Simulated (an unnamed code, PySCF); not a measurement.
**Ladder of methods for the bulk modulus of rock-salt LiH**

Reference value: 40.1 GPa (measured, 0 K value with the zero-point phonon effect removed; as tabulated in Mejia-Rodriguez and Trickey (2018), arXiv:1807.09216).

### Question
Which of these levels comes closest to the reference?
(A) MP2 (PySCF)
(B) LDA (unnamed code)
(C) r²SCAN (unnamed code)
(D) PBEsol (unnamed code)

### Answer
B, LDA (unnamed code)

```csv
level (code),value (GPa),cell (Å³/atom),error (%)
LDA (unnamed code),40.6,7.46,+1.2
PBEsol (unnamed code),37.0,7.88,-7.7
r²SCAN (unnamed code),36.2,8.03,-9.7
MP2 (PySCF),37.7 ± 1,8.08,-6.0
```

Of these levels LDA (+1.2 %) comes nearest. r²SCAN (-9.7 %) misses by most. Of these only LDA lands within 5 %.

A ± on a computed value is a rough bar: the spread of its extrapolation, a floor set from checks against published values, or a statistical error. Each level is taken at its own relaxed cell. Cutoffs differ between the levels. The unnamed code's density-functional and Hartree–Fock values are scalar-relativistic unless marked +SOC, with PAW data made under PBE.

Differences are worked out from the printed values.
